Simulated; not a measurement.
**1T (CdI2-type) HfS2**

Calculation: LDA (plane waves, PAW).

Run with plane-wave cutoff 520 eV, 12×12×6 k mesh (along the axes of the cell as run), scalar-relativistic PAW data made under PBE.

Cell: measured lattice: a = 3.635 Å, b = 3.635 Å, c = 5.837 Å, α = 90.00°, β = 90.00°, γ = 120.00°.

```json
{
  "elastic constant C11": "129 GPa",
  "elastic constant C12": "17.6 GPa",
  "elastic constant C13": "-0.02 GPa",
  "elastic constant C33": "18.2 GPa",
  "elastic constant C44": "7.19 GPa",
  "elastic constant C66": "55.6 GPa",
  "Voigt–Reuss–Hill bulk modulus": "24.5 GPa",
  "polycrystal shear modulus (Hill average)": "22.0 GPa",
  "young_modulus": "50.7 GPa",
  "poisson_ratio": "0.155"
}
```

Measured, for comparison: elastic constant C33 39.4 GPa (temperature not stated, not corrected to a static lattice; as tabulated in Björkman et al. (2012), arXiv:1206.3542). Computed (rounded) less measured: elastic constant C33 -54 %.

Note: the cell isn't this level's own. Under LDA it is in tension, by 3.6 GPa in the plane and 1.0 GPa along c, which matters most for the soft direction between the layers. So C33 and C13 here aren't LDA's values at its own relaxed cell, and the difference from the measured C33 isn't a miss of LDA alone.

Elastic constants are with the ions relaxed.

Spin–orbit coupling is not included.

The computed numbers hold no vibrational or temperature effects.

Cost on a shared machine: roughly 11 core-minutes.

The program is a code for electronic structure.
